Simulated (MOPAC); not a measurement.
Input for MOPAC: PM6 on SiH4 (SMILES [SiH4]).

```
PM6 1SCF PRECISE CHARGE=0 THREADS=1
H4Si

Si    -0.17894057 1    -0.14022198 1     0.27364835 1
H     -1.13385649 1    -0.88963971 1     1.11926127 1
H     -0.32352434 1     1.31513495 1     0.49873643 1
H     -0.51249443 1    -0.41717437 1    -1.14717978 1
H      1.20733477 1    -0.58065471 1     0.52665788 1
```

Output:

```
*******************************************************************************
 **                                                                           **
 **                              MOPAC v23.2.5                                **
 **                                                                           **
 *******************************************************************************
 ** MOPAC's Digital Object Identifier: https://doi.org/10.5281/zenodo.6511958 **
 **                                                                           **
 ** Please cite the open-source release paper for use of this MOPAC version:  **
 ** J. E. Moussa and J. J. P. Stewart (2026)                                  **
 ** MOPAC: An open-source semiempirical molecular orbital program             **
 ** J. Open Source Softw., 11(119), 8025, https://doi.org/10.21105/joss.08025 **
 *******************************************************************************

                              PM6 CALCULATION RESULTS

 *******************************************************************************
 *  PM6        - The PM6 Hamiltonian to be used
 *
 *
 *
 *                 CHARGE ON SYSTEM = 0
 *
 *
 *
 *  PRECISE    - TIGHTER CRITERIA TO BE USED
 *  1SCF       - DO 1 SCF AND THEN STOP
 *  THREADS=1  - MULTI-THREADING NOT USED
 *  T=         - A TIME OF 172800.0 SECONDS REQUESTED
 *  DUMP=N     - RESTART FILE WRITTEN EVERY 7200.0 SECONDS REQUESTED
 *******************************************************************************
PM6 1SCF PRECISE CHARGE=0 THREADS=1
 H4Si

   ATOM   CHEMICAL          X               Y               Z
  NUMBER   SYMBOL      (ANGSTROMS)     (ANGSTROMS)     (ANGSTROMS)

     1      Si         -0.17894057  *  -0.14022198  *   0.27364835  *
     2       H         -1.13385649  *  -0.88963971  *   1.11926127  *
     3       H         -0.32352434  *   1.31513495  *   0.49873643  *
     4       H         -0.51249443  *  -0.41717437  *  -1.14717978  *
     5       H          1.20733477  *  -0.58065471  *   0.52665788  *



          CARTESIAN COORDINATES

    NO.       ATOM           X           Y           Z

     1        Si         -0.1789     -0.1402      0.2736
     2         H         -1.1339     -0.8896      1.1193
     3         H         -0.3235      1.3151      0.4987
     4         H         -0.5125     -0.4172     -1.1472
     5         H          1.2073     -0.5807      0.5267

 General Reference for PM6:
 "Optimization of Parameters for Semiempirical Methods V: Modification of NDDO Approximations
 and Application to 70 Elements", J. J. P. Stewart, J. Mol. Mod., 13, 1173-1213 (2007)
 URL: https://link.springer.com/article/10.1007/s00894-007-0233-4

           Empirical Formula: H4 Si  =     5 atoms



      MOLECULAR POINT GROUP   :   C1


      RHF CALCULATION, NO. OF DOUBLY OCCUPIED LEVELS = 4


 -------------------------------------------------------------------------------
 PM6 1SCF PRECISE CHARGE=0 THREADS=1
 H4Si



     1SCF WAS SPECIFIED, SO BFGS WAS NOT USED
     SCF FIELD WAS ACHIEVED


                              PM6 CALCULATION
                                                       MOPAC v23.2.5 Linux




          FINAL HEAT OF FORMATION =          7.31236 KCAL/MOL =      30.59492 KJ/MOL


          COSMO AREA              =         80.46 SQUARE ANGSTROMS
          COSMO VOLUME            =         65.97 CUBIC ANGSTROMS

          IONIZATION POTENTIAL    =         11.665353 EV
          HOMO LUMO ENERGIES (EV) =        -11.665  0.802
          NO. OF FILLED LEVELS    =          4
          MOLECULAR WEIGHT        =         32.1171         POINT GROUP:  C1

          MOLECULAR DIMENSIONS (Angstroms)

            Atom       Atom       Distance
            H     5    H     3     2.43687
            H     2    H     4     2.39709
            H     3    H     2     1.70836


          SCF CALCULATIONS        =          1





   ATOM   CHEMICAL          X               Y               Z
  NUMBER   SYMBOL      (ANGSTROMS)     (ANGSTROMS)     (ANGSTROMS)

     1      Si         -0.17894057  *  -0.14022198  *   0.27364835  *
     2       H         -1.13385649  *  -0.88963971  *   1.11926127  *
     3       H         -0.32352434  *   1.31513495  *   0.49873643  *
     4       H         -0.51249443  *  -0.41717437  *  -1.14717978  *
     5       H          1.20733477  *  -0.58065471  *   0.52665788  *

                             CARTESIAN COORDINATES

   1   Si       -0.178940570    -0.140221980     0.273648350
   2    H       -1.133856490    -0.889639710     1.119261270
   3    H       -0.323524340     1.315134950     0.498736430
   4    H       -0.512494430    -0.417174370    -1.147179780
   5    H        1.207334770    -0.580654710     0.526657880


           Empirical Formula: H4 Si  =     5 atoms



      MOLECULAR POINT GROUP   :   C1


                  EIGENVALUES
 -19.38924 -11.82963 -11.79555 -11.66535   0.80238   0.86725   0.88074   1.53998
   1.54028   2.98544   4.53324   4.53675   4.56119


              NET ATOMIC CHARGES AND DIPOLE CONTRIBUTIONS

  ATOM NO.   TYPE          CHARGE      No. of ELECS.   s-Pop       p-Pop       d-Pop
    1         Si           0.114076        3.8859     1.23224     2.14070     0.51298
    2          H          -0.028566        1.0286     1.02857
    3          H          -0.028543        1.0285     1.02854
    4          H          -0.028105        1.0281     1.02810
    5          H          -0.028862        1.0289     1.02886
 DIPOLE           X         Y         Z       TOTAL
 POINT-CHG.     0.004     0.002     0.010     0.011
 HYBRID         0.052     0.014     0.110     0.123
 SUM            0.056     0.015     0.120     0.134


          ATOMIC ORBITAL ELECTRON POPULATIONS

     Atom    s        px        py        pz      x^2-y^2     xz        z^2       yz        xy
    1 Si   1.23224   0.71505   0.71466   0.71099   0.15011   0.08069   0.15298   0.05486   0.07435
    2  H   1.02857
    3  H   1.02854
    4  H   1.02810
    5  H   1.02886

 **********************
 *                    *
 * JOB ENDED NORMALLY *
 *                    *
 **********************




 == MOPAC DONE ==
```

The run finished.

Cost: around 0.03 core-seconds (rough).
